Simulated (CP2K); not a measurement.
# CH4S (methanethiol): GFN2-xTB

What is the vertical ionisation energy of CH4S (methanethiol) at GFN2-xTB? 

The calculation is run with CP2K 2026.2.

4 further runs of the same task are left out: 1 that didn't finish, 3 set aside as unsound or not needed.

**Measured values to compare with.**

From NIST CCCBDB, for the gas: vertical ionisation energy 9.44 eV.

The results are compared with them further down.

## (1) The structure to begin with

The species is CH4S (6 atoms), meant as a singlet with charge 0. SMILES: `CS`. The coordinates come from a PBE0-D4/def2-TZVP relaxation.

Bond lengths: C1–S2 1.806 Å, C1–H3 1.089 Å, C1–H4 1.090 Å, C1–H5 1.089 Å, S2–H6 1.342 Å. Angles: C1–S2–H6 97.1°, S2–C1–H3 111.5°, S2–C1–H4 106.2°, S2–C1–H5 111.5°, H3–C1–H4 108.6°, H3–C1–H5 110.3°, H4–C1–H5 108.6°.

## (2) A single-point energy at GFN2-xTB

mol.inp reads:

```
&GLOBAL
  PROJECT mol
  RUN_TYPE ENERGY
  PRINT_LEVEL MEDIUM
&END GLOBAL
&FORCE_EVAL
  METHOD QUICKSTEP
  &DFT
    &QS
      METHOD XTB
      EPS_DEFAULT 1.0E-10
      &XTB
        GFN_TYPE TBLITE
        &TBLITE
          METHOD GFN2
        &END TBLITE
        CHECK_ATOMIC_CHARGES F
      &END XTB
    &END QS
    &POISSON
      PERIODIC NONE
      POISSON_SOLVER ANALYTIC
    &END POISSON
    &SCF
      SCF_GUESS ATOMIC
      EPS_SCF 1.0E-06
      MAX_SCF 150
      ADDED_MOS 2
      &DIAGONALIZATION
        ALGORITHM STANDARD
      &END DIAGONALIZATION
      &MIXING
        METHOD DIRECT_P_MIXING
        ALPHA 0.4
      &END MIXING
      &SMEAR ON
        METHOD FERMI_DIRAC
        ELECTRONIC_TEMPERATURE [K] 300
      &END SMEAR
    &END SCF
    &PRINT
      &MOMENTS
        PERIODIC F
        REFERENCE COM
        MAX_MOMENT 1
      &END MOMENTS
      &MO ON
        ENERGIES T
        OCCUPATION_NUMBERS T
        NDIGITS 6
        &EACH
          QS_SCF 0
        &END EACH
        ADD_LAST NUMERIC
      &END MO
      &HIRSHFELD OFF
      &END HIRSHFELD
    &END PRINT
  &END DFT
  &SUBSYS
    &CELL
      ABC 13.7 14.7 14.4
      PERIODIC NONE
    &END CELL
    &COORD
      C     -0.144730    -0.282510    -0.375110
      S      0.565000     0.041950     1.253720
      H     -1.183620     0.040360    -0.430010
      H     -0.109440    -1.363350    -0.511920
      H      0.439040     0.186520    -1.166170
      H      0.433740     1.377050     1.229490
    &END COORD
    &TOPOLOGY
      &CENTER_COORDINATES
      &END CENTER_COORDINATES
    &END TOPOLOGY
  &END SUBSYS
&END FORCE_EVAL
```

On the command line:

```
OMP_NUM_THREADS=1 cp2k.psmp -i mol.inp > mol.out 2>&1
```

Log:

```text
CP2K| version string:                                       CP2K version 2026.2
[...]
 GLOBAL| Method name                                                        CP2K
[...]
 GLOBAL| Run type                                                         ENERGY
[...]
                             - Atoms:                                          6
[...]
                             - Spherical basis functions:                     17
[...]
 Number of electrons:                                                         14
[...]
  *** SCF run converged in    10 steps ***
[...]
  Fermi energy:                                                -0.23563770399967
[...]
 TB_DIPOLE| Moment [Debye]         -0.60927154       0.70454285      -1.20307610
 TB_DIPOLE| Derivative [a.u.]       0.00000000       0.00000000       0.00000000
[...]
 ENERGY| Total FORCE_EVAL ( QS ) energy [hartree]             -7.411530693397404
[...]
```

Run time: 0.22 s. Hardware: 1 thread of Arm Neoverse V2, shared host.

## (3) The doublet cation

mol.inp reads:

```
&GLOBAL
 PROJECT_NAME mol
 RUN_TYPE ENERGY
 PRINT_LEVEL MEDIUM
&END GLOBAL
&FORCE_EVAL
 METHOD Quickstep
 &DFT
  CHARGE 1
  MULTIPLICITY 2
  UKS T
  &QS
   METHOD XTB
   EPS_DEFAULT 1.0E-10
   &XTB
    GFN_TYPE TBLITE
    &TBLITE
     METHOD GFN2
    &END TBLITE
    CHECK_ATOMIC_CHARGES F
   &END XTB
  &END QS
  &POISSON
   PERIODIC NONE
   POISSON_SOLVER ANALYTIC
  &END POISSON
  # self-consistent field
  &SCF
   SCF_GUESS ATOMIC
   EPS_SCF 1.0E-06
   MAX_SCF 150
   ADDED_MOS 2
   &DIAGONALIZATION
    ALGORITHM STANDARD
   &END DIAGONALIZATION
   &MIXING
    METHOD DIRECT_P_MIXING
    ALPHA 0.4
   &END MIXING
   &SMEAR ON
    METHOD FERMI_DIRAC
    ELECTRONIC_TEMPERATURE [K] 300
    FIXED_MAGNETIC_MOMENT 1.0
   &END SMEAR
  &END SCF
  # extra output
  &PRINT
   &MOMENTS
    PERIODIC F
    REFERENCE COM
    MAX_MOMENT 1
   &END MOMENTS
   &MO ON
    ENERGIES T
    OCCUPATION_NUMBERS T
    NDIGITS 6
    &EACH
     QS_SCF 0
    &END EACH
    ADD_LAST NUMERIC
   &END MO
   &HIRSHFELD OFF
   &END HIRSHFELD
  &END PRINT
 &END DFT
 # atoms, cell and kinds
 &SUBSYS
  # box in angstrom
  &CELL
   ABC [angstrom] 13.7 14.7 14.4
   PERIODIC NONE
  &END CELL
  &COORD
   C     -0.144730    -0.282510    -0.375110
   S      0.565000     0.041950     1.253720
   H     -1.183620     0.040360    -0.430010
   H     -0.109440    -1.363350    -0.511920
   H      0.439040     0.186520    -1.166170
   H      0.433740     1.377050     1.229490
  &END COORD
  &TOPOLOGY
   &CENTER_COORDINATES
   &END CENTER_COORDINATES
  &END TOPOLOGY
 &END SUBSYS
&END FORCE_EVAL
```

On the command line:

```
OMP_NUM_THREADS=1 cp2k.psmp -i mol.inp > mol.out 2>&1
```

Log:

```text
CP2K| version string:                                       CP2K version 2026.2
[...]
 GLOBAL| Method name                                                        CP2K
[...]
 GLOBAL| Run type                                                         ENERGY
[...]
                             - Atoms:                                          6
[...]
                             - Spherical basis functions:                     17
[...]
 Number of electrons:                                                          7
[...]
  *** SCF run converged in    12 steps ***
[...]
  Fermi energy:                                                -0.57071102017542
[...]
 TB_DIPOLE| Moment [Debye]         -0.52219674       1.07738970      -0.93711891
 TB_DIPOLE| Derivative [a.u.]       0.00000000       0.00000000       0.00000000
[...]
 ENERGY| Total FORCE_EVAL ( QS ) energy [hartree]             -6.906456546318043
[...]
```

It took 0.22 s on 1 thread of Arm Neoverse V2, shared host.

## (4) What came out

At GFN2-xTB:

| quantity | value |
| --- | --- |
| singlet CH4S: total energy | -7.41153 Eh |
| singlet CH4S: dipole moment (from atomic charges alone) | 1.52 D |
| singlet CH4S: HOMO energy | -10.11 eV |
| singlet CH4S: LUMO energy | -5.50 eV |
| singlet CH4S: HOMO–LUMO gap | 4.62 eV |
| singlet CH4S: dispersion energy | -4.71 kJ/mol |
| doublet cation: total energy | -6.90646 Eh |
| doublet cation: HOMO energy (highest over α and β) | -17.89 eV |
| doublet cation: LUMO energy (lowest over α and β) | -17.21 eV |
| doublet cation: dispersion energy | -3.67 kJ/mol |
| vertical ionisation energy (to the doublet cation) | 13.744 eV |

The vertical ionisation energy comes to 13.74 eV (1326 kJ/mol). The measured vertical value is 9.44 eV (NIST CCCBDB): this level is 4.30 eV (46 %) too high. No empirical shift is applied, and without it xTB methods put this difference several eV too high. The dipole (singlet CH4S) comes from point charges on the atoms alone, without atomic dipoles, so it is partial.
